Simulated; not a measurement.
**LiH₂+ (singlet): correlated methods under varied settings at scale of all distances = 1.119**

What do other methods and options give for LiH₂+ (singlet) at this geometry, and how long do they take?

Computed with an electronic-structure code, Gaussian basis. Level: the settings change from run to run.

22 further runs of the same task are left out: 19 that didn't finish, 3 set aside as unsound or not needed. Runs told in other sessions of the task aren't counted.

### Step 1. What is computed

The geometry derives from a PBE0/def2-TZVP stationary point (not a proven minimum). All distances are scaled together.

3 atoms, charge 1, spin multiplicity 1.

Atoms are counted from 1 here; the program's logs count them from 0.

Bond lengths: H2–H3 0.844 Å.

### Step 2. MRCISD+Q(4,5)/cc-pVDZ

in.yaml

```yaml
crystal:
  periodic: [false, false, false]
  atoms:
    - {symbol: Li, position_ang: [0.000000, 0.000000, -0.492060]}
    - {symbol: H, position_ang: [0.000000, 0.421994, 1.694241]}
    - {symbol: H, position_ang: [0.000000, -0.421994, 1.694241]}
basis:
  gaussian: {orbitals: cc-pVDZ}
total_charge: 1
correlation: {method: fic_mrcisd_q, electrons: valence, active_space: {window: {electrons: 4, orbitals: 5}}}
```

On the command line:

```bash
dft run in.yaml --threads 1 --pin off --events-out ev --progress --plain --max-ram 2393MiB
```

Standard output:

```text
Functional definition: HF
  name "HF"
  cite "Fock, Z. Phys. 61, 126 (1930) doi:10.1007/BF01340294"
  parent pbe
  exchange = exact_x
  correlation = 0
216 factors; integrals over basis functions are off by at most 6.4e-4 eV
mean field evaluation 1: about -227.6752 eV, gradient 3.0e0 eV
mean field evaluation 2: about -227.6763 eV, gradient 3.0e0 eV
mean field evaluation 4: about -227.7231 eV, gradient 6.4e-2 eV
mean field evaluation 8: about -227.7231 eV, gradient 7.7e-5 eV
mean field -227.72305741 eV, -8.3686680036 hartree, gradient 7.6e-7 eV, S^2 0.000000; 0 other end points of the search recorded, 0 dependent functions left out
reference -227.72305741 eV, -8.3686680036 hartree; 2, 2 occupied and 22, 22 virtual orbitals, 216 factors
state -228.57469891 eV, -8.3999652516 hartree
contracted CI cycle   1: correlation 0.00000000 eV, 0.0000000000 hartree, residual 3.66e0 eV
contracted CI cycle   2: correlation -0.15003207 eV, -0.0055135770 hartree, residual 5.06e-1 eV
contracted CI cycle   3: correlation -0.15289007 eV, -0.0056186064 hartree, residual 8.70e-2 eV
contracted CI cycle   4: correlation -0.15298032 eV, -0.0056219231 hartree, residual 1.35e-2 eV
contracted CI cycle   5: correlation -0.15298240 eV, -0.0056219995 hartree, residual 2.66e-3 eV
contracted CI cycle   6: correlation -0.15298247 eV, -0.0056220022 hartree, residual 4.24e-4 eV
state -228.57469891 eV, -8.3999652516 hartree; corrected -228.72797965 eV, -8.4055982147 hartree
Total energy: -228.72797965 eV, -8.4055982147 hartree
```

Wall time 0.48 s (1 thread of Intel Xeon at 2.60GHz, shared host).

From the report: 52 determinants; active occupations 2.00, 1.96, 0.03, 0.01, 0.00.

### Step 3. NEVPT2(2,5)/def2-SVPD

in.yaml: that of step 2 with these lines changed.

```diff
@@ -7,4 +7,4 @@
 basis:
-  gaussian: {orbitals: cc-pVDZ}
+  gaussian: {orbitals: def2-SVPD}
 total_charge: 1
-correlation: {method: fic_mrcisd_q, electrons: valence, active_space: {window: {electrons: 4, orbitals: 5}}}
+correlation: {method: sc_nevpt2, electrons: outside_noble_gas, active_space: {window: {electrons: 2, orbitals: 5}}}
```

Same command.

Standard output:

```text
Functional definition: HF
  name "HF"
  cite "Fock, Z. Phys. 61, 126 (1930) doi:10.1007/BF01340294"
  parent pbe
  exchange = exact_x
  correlation = 0
327 factors; integrals over basis functions are off by at most 2.7e-4 eV
mean field evaluation 1: about -227.5845 eV, gradient 3.4e0 eV
mean field evaluation 2: about -227.5840 eV, gradient 3.4e0 eV
mean field evaluation 4: about -227.6345 eV, gradient 7.4e-2 eV
mean field evaluation 8: about -227.6346 eV, gradient 3.2e-6 eV
mean field -227.63456156 eV, -8.3654158410 hartree, gradient 3.2e-6 eV, S^2 0.000000; 0 other end points of the search recorded, 0 dependent functions left out
reference -227.63456156 eV, -8.3654158410 hartree; 2, 2 occupied and 26, 26 virtual orbitals, 327 factors
state -228.59736048 eV, -8.4007980489 hartree
state -228.59736048 eV, -8.4007980489 hartree; corrected -228.62980352 eV, -8.4019903084 hartree
Total energy: -228.62980352 eV, -8.4019903084 hartree
```

Run time: 0.27 s. Hardware: 1 thread of Intel Xeon at 2.60GHz, shared host.

From the report: 11 determinants; active occupations 1.96, 0.03, 0.01, 0.00, 0.00.

### Step 4. MP2 on UHF/def2-TZVP

in.yaml

```yaml
crystal:
  periodic: [false, false, false]
  atoms:
    - {symbol: Li, position_ang: [0.000000, 0.000000, -0.492060]}
    - {symbol: H, position_ang: [0.000000, 0.421994, 1.694241]}
    - {symbol: H, position_ang: [0.000000, -0.421994, 1.694241]}
basis:
  gaussian: {orbitals: def2-TZVP}
total_charge: 1
magnetization: {spin_polarized: true, initial_magnetization: 0}
correlation: {method: mp2, electrons: outside_noble_gas}
```

Same command.

Standard output:

```text
Functional definition: HF
  name "HF"
  cite "Fock, Z. Phys. 61, 126 (1930) doi:10.1007/BF01340294"
  parent pbe
  exchange = exact_x
  correlation = 0
250 factors; integrals over basis functions are off by at most 6.7e-4 eV
mean field evaluation 1: about -227.6886 eV, gradient 2.8e0 eV
mean field evaluation 2: about -227.6879 eV, gradient 2.8e0 eV
mean field evaluation 4: about -227.7335 eV, gradient 3.5e-2 eV
mean field evaluation 8: about -227.7334 eV, gradient 6.0e-7 eV
mean field -227.73343669 eV, -8.3690494350 hartree, gradient 6.8e-7 eV, S^2 0.000000; 0 other end points of the search recorded, 0 dependent functions left out
1 core orbitals not correlated: weight in the atoms' cores, before any rotation towards them, 1.000 or more for the frozen orbitals, at most 0.000 for the correlated occupied ones
reference -227.73343669 eV, -8.3690494350 hartree; 1, 1 occupied and 24, 24 virtual orbitals, 250 factors
second order -0.76685639 eV of doubles, -0.00000000 eV of singles
Total energy: -228.50029308 eV, -8.3972308875 hartree
```

It took 0.09 s on 1 thread of Intel Xeon at 2.60GHz, shared host.

From the report: ⟨S²⟩ of the determinant 0.000 (pure singlet: 0.00).

### Step 5. CCSDT(Q)/STO-3G

in.yaml

```yaml
crystal:
  periodic: [false, false, false]
  atoms:
    - {symbol: Li, position_ang: [0.000000, 0.000000, -0.492060]}
    - {symbol: H, position_ang: [0.000000, 0.421994, 1.694241]}
    - {symbol: H, position_ang: [0.000000, -0.421994, 1.694241]}
basis:
  gaussian: {orbitals: STO-3G}
total_charge: 1
magnetization: {spin_polarized: false}
hamiltonian: {xc: {name: r2SCAN}}
correlation: {method: ccsdt_q, electrons: all, diis_vectors: 12}
accuracy: high
scf: {lower_state_search: light}
```

Same command.

Standard output, shortened:

```text
Functional definition: r2SCAN
  name "r2SCAN"
  cite "Furness, Kaplan, Ning, Perdew & Sun, J. Phys. Chem. Lett. 11, 8208 (2020) doi:10.1021/acs.jpclett.0c02405"
  cite "Furness, Kaplan, Ning, Perdew & Sun, J. Phys. Chem. Lett. 11, 9248 (2020) doi:10.1021/acs.jpclett.0c03077"
  parent r2scan
[...]
92 factors; integrals over basis functions are off by at most 2.9e-9 eV
[...]
mean field -226.84592610 eV, -8.3364340226 hartree, gradient 5.7e-8 eV, S^2 0.000000; 0 other end points of the search recorded, 0 dependent functions left out
reference -224.55466829 eV, -8.2522318510 hartree; 2, 2 occupied and 5, 5 virtual orbitals, 92 factors
second order -0.43433628 eV of doubles, -0.00527674 eV of singles
cycle   1  -0.58703169 eV  change   -1.5e-1 eV  update   3.0e-2
[...]
cycle  13  -0.67032541 eV  change  -8.1e-11 eV  update  1.4e-10
perturbative correction 0.00000008 eV, 0.0000000028 hartree
Total energy: -225.22499362 eV, -8.2768658525 hartree
```

Run time: 1.2 s. Hardware: 1 thread of Intel Xeon at 2.60GHz, shared host.

From the report: correlation -0.6703 eV; T1 0.004; largest double amplitude 0.12. The orbitals are Kohn-Sham ones, so correlation energy and T1 don't compare with those on Hartree-Fock orbitals.

### Step 6. HF/def2-SVPD

in.yaml

```yaml
crystal:
  periodic: [false, false, false]
  atoms:
    - {symbol: Li, position_ang: [0.000000, 0.000000, -0.492060]}
    - {symbol: H, position_ang: [0.000000, 0.421994, 1.694241]}
    - {symbol: H, position_ang: [0.000000, -0.421994, 1.694241]}
basis:
  gaussian: {orbitals: def2-SVPD}
total_charge: 1
magnetization: {spin_polarized: false}
hamiltonian: {xc: hf}
output: {orbitals: {seedname: orbitals}}
```

The command is unchanged.

Standard output:

```text
Functional definition: HF
  name "HF"
  cite "Fock, Z. Phys. 61, 126 (1930) doi:10.1007/BF01340294"
  parent pbe
  exchange = exact_x
  correlation = 0
309 factors; their error is unknown
mean field evaluation 1: about -227.5929 eV, gradient 3.4e0 eV
mean field evaluation 2: about -227.6408 eV, gradient 7.0e-1 eV
mean field evaluation 4: about -227.6345 eV, gradient 7.0e-2 eV
mean field evaluation 8: about -227.6346 eV, gradient 2.8e-5 eV
mean field -227.63456336 eV, -8.3654159074 hartree, gradient 2.8e-5 eV, S^2 0.000000; 0 other end points of the search recorded, 0 dependent functions left out
reference -227.63456336 eV, -8.3654159074 hartree; 2, 2 occupied and 26, 26 virtual orbitals, 309 factors
Total energy: -227.63456336 eV, -8.3654159074 hartree
```

It took 0.06 s on 1 thread of Intel Xeon at 2.60GHz, shared host.

### Step 7. CASSCF(4,3)/aug-cc-pVDZ

in.yaml: that of step 6 with these lines changed.

```diff
@@ -7,6 +7,4 @@
 basis:
-  gaussian: {orbitals: def2-SVPD}
+  gaussian: {orbitals: aug-cc-pVDZ}
 total_charge: 1
-magnetization: {spin_polarized: false}
-hamiltonian: {xc: hf}
-output: {orbitals: {seedname: orbitals}}
+correlation: {active_space: {window: {electrons: 4, orbitals: 3}}}
```

Launched as before.

Standard output:

```text
Functional definition: HF
  name "HF"
  cite "Fock, Z. Phys. 61, 126 (1930) doi:10.1007/BF01340294"
  parent pbe
  exchange = exact_x
  correlation = 0
366 factors; integrals over basis functions are off by at most 1.8e-4 eV
mean field evaluation 1: about -227.6645 eV, gradient 3.8e0 eV
mean field evaluation 2: about -227.6647 eV, gradient 3.8e0 eV
mean field evaluation 4: about -227.7351 eV, gradient 7.4e-2 eV
mean field evaluation 8: about -227.7351 eV, gradient 2.1e-4 eV
mean field -227.73510877 eV, -8.3691108828 hartree, gradient 2.7e-6 eV, S^2 0.000000; 0 other end points of the search recorded, 0 dependent functions left out
reference -227.73510877 eV, -8.3691108828 hartree; 2, 2 occupied and 39, 39 virtual orbitals, 366 factors
state -228.29492227 eV, -8.3896836497 hartree
Total energy: -228.29492227 eV, -8.3896836497 hartree
```

Run time: 0.24 s. Hardware: 1 thread of Intel Xeon at 2.60GHz, shared host.

From the report: 9 determinants; active occupations 2.00, 1.97, 0.03.

### Step 8. CCSDT(Q)/B on UHF/cc-pVDZ

in.yaml: that of step 7 with these lines changed.

```diff
@@ -7,4 +7,6 @@
 basis:
-  gaussian: {orbitals: aug-cc-pVDZ}
+  gaussian: {orbitals: cc-pVDZ}
 total_charge: 1
-correlation: {active_space: {window: {electrons: 4, orbitals: 3}}}
+magnetization: {spin_polarized: true, initial_magnetization: 0}
+correlation: {method: ccsdt_q_b, electrons: outside_noble_gas}
+output: {forces: true}
```

Same command.

Standard output, shortened:

```text
Functional definition: HF
  name "HF"
  cite "Fock, Z. Phys. 61, 126 (1930) doi:10.1007/BF01340294"
  parent pbe
[...]
411 factors; integrals over basis functions are off by at most 1.7e-7 eV
[...]
mean field -227.72305346 eV, -8.3686678584 hartree, gradient 2.7e-6 eV, S^2 0.000000; 0 other end points of the search recorded, 0 dependent functions left out
1 core orbitals not correlated: weight in the atoms' cores, before any rotation towards them, 1.000 or more for the frozen orbitals, at most 0.000 for the correlated occupied ones
reference -227.72305346 eV, -8.3686678584 hartree; 1, 1 occupied and 22, 22 virtual orbitals, 411 factors
second order -0.75000281 eV of doubles, -0.00000000 eV of singles
cycle   1  -0.92274765 eV  change   -1.7e-1 eV  update   2.9e-2
[...]
cycle   9  -1.00090642 eV  change    1.9e-7 eV  update   1.1e-7
perturbative correction 0.00000000 eV, 0.0000000000 hartree
[...]
Total energy: -228.72395988 eV, -8.4054504910 hartree
Atom 0 at     0.000000     0.000000    -0.492060 Å, force     0.000000     0.000000     0.115649 eV/Å
Atom 1 at     0.000000     0.421994     1.694241 Å, force    -0.000000    -2.062189    -0.057825 eV/Å
Atom 2 at     0.000000    -0.421994     1.694241 Å, force     0.000000     2.062189    -0.057825 eV/Å
Dipole moment:    -0.000000    -0.000000    -0.733245 e Å
```

It took 1.7 s on 1 thread of Intel Xeon at 2.60GHz, shared host.

From the report: ⟨S²⟩ of the determinant 0.000 (pure singlet: 0.00); correlation -1.0009 eV; T1 0.006; largest double amplitude 0.05.

### Step 9. BCCD(T)/6-31G

in.yaml

```yaml
crystal:
  periodic: [false, false, false]
  atoms:
    - {symbol: Li, position_ang: [0.000000, 0.000000, -0.492060]}
    - {symbol: H, position_ang: [0.000000, 0.421994, 1.694241]}
    - {symbol: H, position_ang: [0.000000, -0.421994, 1.694241]}
basis:
  gaussian: {orbitals: 6-31G}
total_charge: 1
magnetization: {spin_polarized: false}
hamiltonian: {xc: {name: r2SCAN}}
correlation: {method: bccd_t, electrons: outside_noble_gas, diis_vectors: 4}
scf: {lower_state_search: off}
```

Same command.

Standard output, shortened:

```text
Functional definition: r2SCAN
  name "r2SCAN"
  cite "Furness, Kaplan, Ning, Perdew & Sun, J. Phys. Chem. Lett. 11, 8208 (2020) doi:10.1021/acs.jpclett.0c02405"
  cite "Furness, Kaplan, Ning, Perdew & Sun, J. Phys. Chem. Lett. 11, 9248 (2020) doi:10.1021/acs.jpclett.0c03077"
  parent r2scan
[...]
190 factors; integrals over basis functions are off by at most 1.0e-3 eV
[...]
mean field -229.83432785 eV, -8.4462557614 hartree, gradient 3.2e-6 eV, S^2 0.000000; 0 other end points of the search recorded, 0 dependent functions left out
1 core orbitals not correlated: weight in the atoms' cores, before any rotation towards them, 1.000 or more for the frozen orbitals, at most 0.000 for the correlated occupied ones
reference -227.46699812 eV, -8.3592579983 hartree; 1, 1 occupied and 11, 11 virtual orbitals, 190 factors
second order -0.51741747 eV of doubles, -0.00779796 eV of singles
cycle   1  -0.67304495 eV  change   -1.5e-1 eV  update   3.0e-2
[...]
cycle   7  -0.75256089 eV  change    2.6e-7 eV  update   2.5e-6
perturbative correction 0.00000000 eV, 0.0000000000 hartree
Total energy: -228.21955901 eV, -8.3869141010 hartree
Checks for a lower state left out: stability, starts, cluster_reference, orbital_swaps, neighbouring_geometries, increment
```

Wall time 0.42 s (1 thread of Intel Xeon at 2.60GHz, shared host).

From the report: correlation -0.7526 eV; largest double amplitude 0.06.

### Step 10. CCSDT(Q)/B on RHF/x2c-TZVPPall

in.yaml

```yaml
crystal:
  periodic: [false, false, false]
  atoms:
    - {symbol: Li, position_ang: [0.000000, 0.000000, -0.492060]}
    - {symbol: H, position_ang: [0.000000, 0.421994, 1.694241]}
    - {symbol: H, position_ang: [0.000000, -0.421994, 1.694241]}
basis:
  gaussian: {orbitals: x2c-TZVPPall}
total_charge: 1
magnetization: {spin_polarized: false}
correlation: {method: ccsdt_q_b, electrons: outside_noble_gas}
output: {forces: true}
```

Same command.

Standard output, shortened:

```text
Functional definition: HF
  name "HF"
  cite "Fock, Z. Phys. 61, 126 (1930) doi:10.1007/BF01340294"
  parent pbe
[...]
623 factors; integrals over basis functions are off by at most 2.0e-7 eV
[...]
mean field -227.81916021 eV, -8.3721997164 hartree, gradient 2.0e-6 eV, S^2 0.000000; 0 other end points of the search recorded, 0 dependent functions left out
1 core orbitals not correlated: weight in the atoms' cores, before any rotation towards them, 1.000 or more for the frozen orbitals, at most 0.000 for the correlated occupied ones
reference -227.81916021 eV, -8.3721997164 hartree; 1, 1 occupied and 45, 45 virtual orbitals, 623 factors
second order -0.87097939 eV of doubles, -0.00000000 eV of singles
cycle   1  -1.02309153 eV  change   -1.5e-1 eV  update   2.9e-2
[...]
cycle   9  -1.10122694 eV  change    1.9e-7 eV  update   1.3e-7
perturbative correction 0.00000000 eV, 0.0000000000 hartree
[...]
Total energy: -228.92038716 eV, -8.4126690602 hartree
Relativity: scalar
Atom 0 at     0.000000     0.000000    -0.492060 Å, force     0.000000     0.000000     0.146082 eV/Å
Atom 1 at     0.000000     0.421994     1.694241 Å, force     0.000000    -2.397129    -0.073041 eV/Å
Atom 2 at     0.000000    -0.421994     1.694241 Å, force    -0.000000     2.397129    -0.073041 eV/Å
Dipole moment:     0.000000     0.000000    -0.739481 e Å
```

Run time: 4 s. Hardware: 1 thread of Intel Xeon at 2.60GHz, shared host; peak memory 0.25 GiB.

From the report: correlation -1.1012 eV; T1 0.007; largest double amplitude 0.05.

### Step 11. The runs in one table

```tsv
level	correlated	functions	energy (eV)	time
MRCISD+Q(4,5)/cc-pVDZ	valence	24	-228.7280	0.48 s
NEVPT2(2,5)/def2-SVPD	outside noble gas	28	-228.6298	0.27 s
MP2 on UHF/def2-TZVP	outside noble gas	26	-228.5003	0.09 s
CCSDT(Q)/STO-3G (on r2SCAN orbitals)	all	7	-225.2250	1.2 s
HF/def2-SVPD		28	-227.6346	0.06 s
CASSCF(4,3)/aug-cc-pVDZ		41	-228.2949	0.24 s
CCSDT(Q)/B on UHF/cc-pVDZ	outside noble gas	24	-228.7240	1.7 s
BCCD(T)/6-31G (on r2SCAN orbitals)	outside noble gas	13	-228.2196	0.42 s
CCSDT(Q)/B on RHF/x2c-TZVPPall	outside noble gas	47	-228.9204	4 s
```

### Step 12. What came out

| quantity | value |
| --- | --- |
| runs | 9 |
| quickest | HF/def2-SVPD, 0.06 s |
| slowest | CCSDT(Q)/B on RHF/x2c-TZVPPall, 4 s |

**Reading.** Total energies in different bases, with other cores or another treatment of relativity can't be set against each other. CCSDT(Q)/B on RHF/x2c-TZVPPall took 66 times as long as HF/def2-SVPD; the jobs differ in more than the method.
